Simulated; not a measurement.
fcc Ir was calculated with PBEsol (plane waves, PAW).

Numerical settings: plane-wave cutoff 520 eV, 30×30×30 k mesh, Fermi–Dirac smearing 0.077 eV (set by the program), no spin polarisation, scalar-relativistic PAW data made under PBE.

Cell (relaxed at this level):

```
CELL_PARAMETERS angstrom
      0.00000     1.91516     1.91516
      1.91516     0.00000     1.91516
      1.91516     1.91516     0.00000
ATOMIC_POSITIONS crystal
  Ir 0.00000 0.00000 0.00000
```

Question: Estimate the elastic constant C44, Poisson ratio, polycrystal shear modulus (Hill average), elastic constant C12 and elastic constant C11 that the calculation returns.

Answer: 
* **elastic constant C44**: 283 GPa
* **Poisson ratio**: 0.240
* **polycrystal shear modulus (Hill average)**: 244 GPa
* **elastic constant C12**: 257 GPa
* **elastic constant C11**: 646 GPa

Measured, for comparison: elastic constant C44 262 GPa, elastic constant C12 249 GPa, elastic constant C11 590 GPa (temperature not stated, no zero-point or thermal correction; as tabulated in Mehl and Papaconstantopoulos (1996), arXiv:mtrl-th/9602003). Computed (rounded) less measured: elastic constant C44 +8 %, elastic constant C12 +3 %, elastic constant C11 +9 %. A static lattice is as a rule a little smaller and stiffer than an uncorrected measurement, which can account for part of this.

Elastic constants are with the ions relaxed.

Spin–orbit coupling is not included.

The computed numbers hold no vibrational or temperature effects.
